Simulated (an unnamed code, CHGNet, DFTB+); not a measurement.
**How well does each level of theory give the volume per atom of hcp Co?**

Reference value: 10.96 Å³/atom (measured, copied from a table, unchecked, extrapolated to 0 K and zero-point effects removed; as tabulated in Lejaeghere et al. (2013), arXiv:1204.2733).

| level (code) | value (Å³/atom) | error (%) |
|---|---|---|
| GFN1-xTB (DFTB+) | 10.35 | -5.6 |
| CHGNet 0.3.0 (CHGNet) | 10.90 | -0.5 |
| PBE (unnamed code) | 10.86 | -0.9 |
| PBE-D4 (unnamed code) | 10.57 | -3.6 |
| r²SCAN (unnamed code) | 10.64 | -2.9 |

Nearest, and too close to rank with a margin of 1.0 % (twice that across the reference) picked here for doubts on the reference and the settings: CHGNet 0.3.0 (-0.5 %), PBE (-0.9 %). GFN1-xTB (-5.6 %) misses by most. Within 4 %: CHGNet 0.3.0, PBE, PBE-D4, r²SCAN.

Spin-polarised runs: PBE (parallel moments), PBE-D4 (parallel moments), r²SCAN (parallel moments). GFN1-xTB: run without spin polarisation, though hcp Co is a ferromagnet, and the method was fitted mainly to molecules. Cutoffs and k meshes differ between the levels. The unnamed code's density-functional and Hartree–Fock values are scalar-relativistic unless marked +SOC, with PAW data made under PBE.

Machine-learned potentials (CHGNet 0.3.0) are trained on DFT data, which may include these solids.

Differences are worked out from the printed values.

The unnamed code is a program for electronic structure.
